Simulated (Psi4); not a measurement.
# MgH (SMILES [MgH]): a chain of runs

Wanted: a geometry optimisation (doublet MgH, UMP2/6-31+G*), then a single-point energy (singlet MgH+, MP2/6-31+G*), then a geometry optimisation (singlet MgH+, MP2/6-31+G*), then the energy (doublet MgH, UMP2/6-31+G*) of HMg. 

The results are computed with Psi4 1.11.

**Experimental background.**

From Huber and Herzberg, Constants of Diatomic Molecules, for the gas: bond length 1.7297 Å.

How close the calculation comes is told below.

### 1 The system as given

MgH has 2 atoms, charge 0, and is taken as a doublet. As SMILES, `[MgH]`. All atoms were displaced at random from a relaxed shape. The run starts from this shape.

Bond lengths: Mg1–H2 1.735 Å.

### 2 A geometry optimisation at UMP2/6-31+G(d) (density fitting, density fitting for correlation, Cartesian functions) (run 1)

hmg.inp

```
memory 1600 mb

molecule molecule1 {
  0 2
  Mg
  H 1 R2

  R2 = 1.734814
  units angstrom
}

set globals {
  basis 6-31+G*
  reference uhf
  freeze_core true
}

result, w = optimize('mp2', return_wfn=True)
```

Launch:

```bash
$ psi4 hmg.inp hmg.out -n 1
```

hmg.out:

```text
[...]
  Running in c2v symmetry.
[...]
  Nuclear repulsion =    3.660407702520270
[...]
  Multiplicity = 2
[...]
  Nalpha       = 7
  Nbeta        = 6
[...]
    Number of basis functions: 25
[...]
   @DF-UHF iter   1:  -200.12296255985618   -4.30119e-01   5.41529e-03 ADIIS/DIIS
[...]
	Warning: cc_lambda option is changed to TRUE
	For this residual convergence, default PCG convergence is:     1.00e-07
[...]
	DF-SCS-MP2 Total Energy (a.u.)     :  -200.15759030288743
	DF-SOS-MP2 Total Energy (a.u.)     :  -200.15912788833506
[...]
	Warning: cc_lambda option is changed to TRUE
	For this residual convergence, default PCG convergence is:     1.00e-07
[...]
   @DF-UHF iter  10:  -200.13601055456053    1.13687e-13   2.31951e-11 DIIS
[...]
   @S^2 Observed:                7.608203605E-01
[...]
    Orbital Energies [Eh]
    ---------------------
    Alpha Occupied:
       1A1   -49.037906     2A1    -3.785302     3A1    -2.301729
       1B1    -2.301428     1B2    -2.301428     4A1    -0.415186
       5A1    -0.259936
    Alpha Virtual:
       2B2     0.016518     2B1     0.016518     6A1     0.034466
       7A1     0.043255     3B1     0.070053     3B2     0.070053
       8A1     0.163823     9A1     0.252913     4B2     0.312941
       4B1     0.312941    10A1     0.318850     5B2     0.405189
       5B1     0.405189     1A2     0.410151    11A1     0.410151
      12A1     0.576715    13A1     1.038424    14A1     1.250496
[...]
  @DF-UHF Final Energy:  -200.13601055456053
   => Energetics <=
    Nuclear Repulsion Energy =              3.6271473751855128
    One-Electron Energy =                -287.0529494847890533
    Two-Electron Energy =                  83.2897915550429815
    Total Energy =                       -200.1360105545605279
  UHF NO Occupations:
  HONO-2 :    1 B2 1.9999965
  HONO-1 :    4 A1 1.9945855
  HONO-0 :    5 A1 1.0000000
  LUNO+0 :    6 A1 0.0054145
  LUNO+1 :    2 B1 0.0000035
[...]
 Multipole Moments:
 ------------------------------------------------------------------------------------
     Multipole            Electronic (a.u.)      Nuclear  (a.u.)        Total (a.u.)
 ------------------------------------------------------------------------------------
 L = 1.  Multiply by 2.5417464519 to convert [e a0] to [Debye]
 Dipole X            :          0.0000000            0.0000000            0.0000000
 Dipole Y            :          0.0000000            0.0000000            0.0000000
 Dipole Z            :         -2.1330575            1.5740681           -0.5589894
 Magnitude           :                                                    0.5589894
[...]
	Warning: cc_lambda option is changed to TRUE
	For this residual convergence, default PCG convergence is:     1.00e-07
[...]
	DF-SCS-MP2 Total Energy (a.u.)     :  -200.15763564353503
	DF-SOS-MP2 Total Energy (a.u.)     :  -200.15917642536522
	DF-SCS(N)-MP2 Total Energy (a.u.)  :  -200.13728413402382
[...]
	DF-MP2 Total Energy (a.u.)         :  -200.15455407987457
[...]
    Final optimized geometry and variables:
    Molecular point group: c2v
    Full point group: C_inf_v
    Geometry (in Angstrom), charge = 0, multiplicity = 2:
    MG
    H             1          R2
    R2        =    1.7507219507
    Psi4 run time: 0:00:05.75
[...]
```

The script printed:

```text
Optimizer: Optimization complete!
```

It took 7.2 s on 1 thread of Intel Xeon Platinum 8259CL at 2.50GHz (Skylake/Cascade Lake), shared host; peak memory 0.62 GiB.

The path in brief:

```
step  energy from the first frame kept (eV)  largest force (eV/Å)
   0                                 0.0000                0.1341
   1                                -0.0010                0.0137
   2                                -0.0011                0.0004
```

After the run. Bond lengths: Mg1–H2 1.751 Å.

### 3 The singlet cation: the energy at MP2/6-31+G(d) (density fitting, density fitting for correlation, Cartesian functions) (run 2)

input.dat

```
memory 1600 mb

molecule {
  1 1
  Mg
  H 1 R2

  R2 = 1.750722
  units angstrom
  symmetry c1
}

set globals {
  freeze_core true
}

result = energy('mp2/6-31+G*')
```

Launch:

```bash
$ psi4 -n 1 input.dat output.dat
```

output.dat:

```text
[...]
  Running in c1 symmetry.
[...]
  Nuclear repulsion =    3.627147272976521
[...]
  Multiplicity = 1
[...]
  Nalpha       = 6
  Nbeta        = 6
[...]
    Number of basis functions: 25
[...]
   @DF-RHF iter   1:  -199.86443357361026   -1.73483e-01   3.85206e-03 ADIIS/DIIS
[...]
   @DF-RHF iter   8:  -199.88366012204312   -5.11591e-13   1.63918e-09 DIIS
[...]
    Orbital Energies [Eh]
    ---------------------
    Doubly Occupied:
       1A    -49.353166     2A     -4.089689     3A     -2.608108
       4A     -2.608108     5A     -2.605696     6A     -0.608157
[...]
  @DF-RHF Final Energy:  -199.88366012204312
   => Energetics <=
    Nuclear Repulsion Energy =              3.6271472729765213
    One-Electron Energy =                -283.2757648675095652
    Two-Electron Energy =                  79.7649574724899253
    Total Energy =                       -199.8836601220431248
[...]
 Multipole Moments:
 ------------------------------------------------------------------------------------
     Multipole            Electronic (a.u.)      Nuclear  (a.u.)        Total (a.u.)
 ------------------------------------------------------------------------------------
 L = 1.  Multiply by 2.5417464519 to convert [e a0] to [Debye]
 Dipole X            :         -0.0000000            0.0000000           -0.0000000
 Dipole Y            :          0.0000000            0.0000000            0.0000000
 Dipole Z            :         -3.1962381            1.5740681           -1.6221700
 Magnitude           :                                                    1.6221700
[...]
```

It took 2.3 s on 1 thread of Intel Xeon Platinum 8259CL at 2.50GHz (Skylake/Cascade Lake), shared host; peak memory 0.19 GiB.

### 4 The singlet cation: a geometry optimisation at MP2/6-31+G(d) (density fitting, density fitting for correlation, Cartesian functions) (run 3)

job.inp

```
memory 1600 mb

molecule geom {
  1 1
  Mg    -0.629085     0.233280    -0.512412
  H      0.731700    -0.248445     0.478160
  symmetry c1
}

set {
  basis       6-31+G*
  reference   rhf
  freeze_core true
}

result = optimize("mp2")
```

Launch:

```bash
$ psi4 job.inp job.out -n 1
```

job.out:

```text
[...]
  Running in c1 symmetry.
[...]
  Nuclear repulsion =    3.627147179636011
[...]
  Multiplicity = 1
[...]
  Nalpha       = 6
  Nbeta        = 6
[...]
    Number of basis functions: 25
[...]
   @DF-RHF iter   1:  -199.86443357161539   -1.73483e-01   3.85206e-03 ADIIS/DIIS
[...]
   @DF-RHF iter   7:  -199.88502647468283    5.68434e-14   1.70975e-11 DIIS
[...]
    Orbital Energies [Eh]
    ---------------------
    Doubly Occupied:
       1A    -49.349140     2A     -4.087230     3A     -2.605306
       4A     -2.605306     5A     -2.603394     6A     -0.616922
[...]
  @DF-RHF Final Energy:  -199.88502647468283
   => Energetics <=
    Nuclear Repulsion Energy =              3.7862482712878869
    One-Electron Energy =                -283.6079563788620135
    Two-Electron Energy =                  79.9366816328913075
    Total Energy =                       -199.8850264746828316
[...]
 Multipole Moments:
 ------------------------------------------------------------------------------------
     Multipole            Electronic (a.u.)      Nuclear  (a.u.)        Total (a.u.)
 ------------------------------------------------------------------------------------
 L = 1.  Multiply by 2.5417464519 to convert [e a0] to [Debye]
 Dipole X            :         -0.0000000            0.0000000           -0.0000000
 Dipole Y            :         -0.0000000            0.0000000           -0.0000000
 Dipole Z            :         -3.1328837            1.5079246           -1.6249591
 Magnitude           :                                                    1.6249591
[...]
  -Total Gradient:
     Atom            X                  Y                   Z
    ------   -----------------  -----------------  -----------------
       1        0.000000000000     0.000000000000     0.000030407564
       2       -0.000000000000    -0.000000000000    -0.000030407564
[...]
    Final optimized geometry and variables:
    Molecular point group: c1
    Full point group: C_inf_v
    Geometry (in Angstrom), charge = 1, multiplicity = 1:
    MG          -0.000000000000    -0.000000000000    -0.067630462666
    H            0.000000000000     0.000000000000     1.609524882955
    Psi4 run time: 0:00:02.52
[...]
```

On the terminal:

```text
Optimizer: Optimization complete!
```

Run time: 4.2 s. Hardware: 1 thread of Intel Xeon Platinum 8259CL at 2.50GHz (Skylake/Cascade Lake), shared host; peak memory 0.22 GiB.

The path in brief:

```
step  energy from the first frame kept (eV)  largest force (eV/Å)
   0                                 0.0000                0.6687
   1                                -0.0257                0.0111
   2                                -0.0257                0.0016
```

After the run. Bond lengths: Mg1–H2 1.677 Å.

### 5 A single-point energy at UMP2/6-31+G(d) (density fitting, density fitting for correlation, Cartesian functions) (run 4)

hmg.in

```
memory 1600 mb

molecule geom {
  0 2
  Mg    -1.18444065     0.43929329    -0.96514738
  H      1.27901388    -0.43278319     0.82810444
  units bohr
}

set {
  reference   uhf
  freeze_core true
}

E, wfn = energy("mp2/6-31+G*", return_wfn=True)
print_variables()
```

Launch:

```bash
$ psi4 -i hmg.in -o hmg.out -n 1
```

hmg.out:

```text
[...]
  Running in c2v symmetry.
[...]
  Nuclear repulsion =    3.786246800709795
[...]
  Multiplicity = 2
[...]
  Nalpha       = 7
  Nbeta        = 6
[...]
    Number of basis functions: 25
[...]
   @DF-UHF iter   1:  -200.12261372304110   -4.22493e-01   5.42396e-03 ADIIS/DIIS
[...]
   @DF-UHF iter  11:  -200.13515546448656   -3.69482e-13   4.64007e-09 DIIS
[...]
   @S^2 Observed:                7.584205313E-01
[...]
    Orbital Energies [Eh]
    ---------------------
    Alpha Occupied:
       1A1   -49.032735     2A1    -3.781714     3A1    -2.298691
       1B2    -2.297639     1B1    -2.297639     4A1    -0.420973
       5A1    -0.257351
    Alpha Virtual:
       2B1     0.016794     2B2     0.016794     6A1     0.034835
       7A1     0.042627     3B2     0.070548     3B1     0.070548
       8A1     0.166831     9A1     0.253866     4B2     0.314059
       4B1     0.314059    10A1     0.322292     5B1     0.404187
       5B2     0.404187     1A2     0.411409    11A1     0.411409
      12A1     0.586982    13A1     1.044433    14A1     1.256256
[...]
  @DF-UHF Final Energy:  -200.13515546448656
   => Energetics <=
    Nuclear Repulsion Energy =              3.7862468007097951
    One-Electron Energy =                -287.3962553690279265
    Two-Electron Energy =                  83.4748531038315349
    Total Energy =                       -200.1351554644865587
  UHF NO Occupations:
  HONO-2 :    1 B1 1.9999966
  HONO-1 :    4 A1 1.9957910
  HONO-0 :    5 A1 1.0000000
  LUNO+0 :    6 A1 0.0042090
  LUNO+1 :    2 B2 0.0000034
[...]
 Multipole Moments:
 ------------------------------------------------------------------------------------
     Multipole            Electronic (a.u.)      Nuclear  (a.u.)        Total (a.u.)
 ------------------------------------------------------------------------------------
 L = 1.  Multiply by 2.5417464519 to convert [e a0] to [Debye]
 Dipole X            :          0.0000000            0.0000000            0.0000000
 Dipole Y            :          0.0000000            0.0000000            0.0000000
 Dipole Z            :         -1.9918068            1.5079252           -0.4838816
 Magnitude           :                                                    0.4838816
[...]
```

Wall time 2.6 s (1 thread of Intel Xeon Platinum 8259CL at 2.50GHz (Skylake/Cascade Lake), shared host); peak memory 0.19 GiB.

### 6 Results

| quantity | value |
| --- | --- |
| run 1, UMP2/6-31+G*: total energy at the end | -200.15455 Eh |
| run 1, UMP2/6-31+G*: HOMO energy (Hartree–Fock orbitals) (highest over α and β) | -7.07 eV |
| run 1, UMP2/6-31+G*: LUMO energy (Hartree–Fock orbitals) (lowest over α and β) | 0.28 eV |
| run 1, UMP2/6-31+G*: correlation energy (5 core orbitals frozen) | -18.5 mEh |
| run 1, UMP2/6-31+G*: bond length | 1.751 Å |
| run 1, UMP2/6-31+G*: ⟨S²⟩ of the reference determinant | 0.761 |
| singlet cation, run 2: total energy | -199.90363 Eh |
| singlet cation, run 2: HOMO energy (Hartree–Fock orbitals) | -16.55 eV |
| singlet cation, run 2: LUMO energy (Hartree–Fock orbitals) | -6.66 eV |
| singlet cation, run 2: HOMO–LUMO gap (Hartree–Fock orbitals) | 9.89 eV |
| singlet cation, run 2: correlation energy (5 core orbitals frozen) | -20.0 mEh |
| singlet cation, run 3: total energy at the end | -199.90457 Eh |
| singlet cation, run 3: correlation energy (5 core orbitals frozen) | -19.5 mEh |
| singlet cation, run 3: bond length | 1.677 Å |
| run 4, UMP2/6-31+G*: total energy | -200.15366 Eh |
| run 4, UMP2/6-31+G*: HOMO energy (Hartree–Fock orbitals) (highest over α and β) | -7.00 eV |
| run 4, UMP2/6-31+G*: LUMO energy (Hartree–Fock orbitals) (lowest over α and β) | 0.32 eV |
| run 4, UMP2/6-31+G*: ⟨S²⟩ of the reference determinant | 0.758 |
| adiabatic ionisation energy (to the singlet cation, no zero-point term) | 6.802 eV |

The adiabatic ionisation energy (to the singlet cation, no zero-point term) is 6.80 eV (656 kJ/mol). The optimisation (run 1, UMP2/6-31+G*) took 3 steps and changed the energy by -0.001 eV. At UMP2/6-31+G*: Experiment gives 1.730 Å for the bond length (Huber and Herzberg, Constants of Diatomic Molecules), so the computed value is 0.021 Å (1.2 %) too high. The optimisation (singlet cation, run 3) took 3 steps and changed the energy by -0.026 eV.
